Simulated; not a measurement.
Q: Pd (fcc (Cu type), space group No. 225) is relaxed with DFT-PBE+D3(BJ) with PAW potentials. What lattice parameters of the conventional cell result?

A: a = 3.889 Å.

Measured, for comparison: a (Å) 3.876 [static lattice; 0 K; as given in Daniel Mejia-Rodriguez, S. B. Trickey, Physical review. B. (2018), arXiv:1807.09216] against 3.889. The calculation is for a static lattice.

Space group Fm-3m (fcc (Cu type)). The cell was relaxed with PBE+D3(BJ) under the symmetry of its start. The run is not spin-polarised. The pairwise dispersion correction was not fitted to metals.

Potentials: the later of the program's two PAW sets.
